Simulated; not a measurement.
# Data sheet: GePt (DFT)

GePt:
```cif
data_Ge4Pt4
_chemical_formula_sum 'Pt4 Ge4'
_space_group_name_H-M_alt 'Pnma'
_space_group_IT_number 62
_space_group_name_Hall '-P 2ac 2n'
_cell_length_a 5.70454
_cell_length_b 3.68906
_cell_length_c 6.02178
_cell_angle_alpha 90.000
_cell_angle_beta 90.000
_cell_angle_gamma 90.000
loop_
_atom_site_label
_atom_site_type_symbol
_atom_site_symmetry_multiplicity
_atom_site_Wyckoff_symbol
_atom_site_fract_x
_atom_site_fract_y
_atom_site_fract_z
_atom_site_occupancy
Pt1 Pt 4 c 0.00107 0.25000 0.80892 1
Ge1 Ge 4 c 0.18513 0.25000 0.41095 1
```

Space group Pnma (No. 62); conventional cell a = 5.7045 Å, b = 3.6891 Å, c = 6.0218 Å, α = 90.00°, β = 90.00°, γ = 90.00°.

Method: LDA in a plane-wave PAW code. The cell and atoms are relaxed at this level. Other levels are named where they apply.

### Cell and energy

Volume per atom: 15.84 Å³
Density: 14.03 g/cm³
Formation energy from the elements (no fitted shifts): -0.51 eV/atom

### Electronic structure

- Electronic character: metallic (no gap)
- Density of states at the Fermi level: 0.23 states/eV per atom (mean over ±0.08 eV)

### Mechanics

- Bulk modulus (Birch–Murnaghan fit): 176 GPa
- Pressure derivative B′: 5.5

### Phonons

* **Highest zone-centre frequency**: 31.9 meV
* **Zone-centre stability**: no imaginary mode at Γ

Measured values beside these (the calculation is for a static lattice, so differences also hold thermal and zero-point effects unless the basis says static lattice):

| quantity | measured | LDA | basis and source |
|---|---|---|---|
| ΔH_f (eV/atom) | -0.47 | -0.51 | room temperature; 298 K; as given in Amanda Wang, Ryan Kingsbury, Matthew McDermott et al., Scientific Reports (2021), doi:10.1038/s41598-021-94550-5 |

The cell was relaxed with LDA under the symmetry of its start. No spin polarisation was allowed. As this level gives no gap, phonon frequencies hold no LO–TO term and depend on the k-mesh and smearing (Fermi–Dirac, 0.1 eV here). The references are the lowest solids computed at this level, not always the standard phases. Spin–orbit coupling is left out wherever it is not named.

Potentials: the later of the program's two PAW sets.
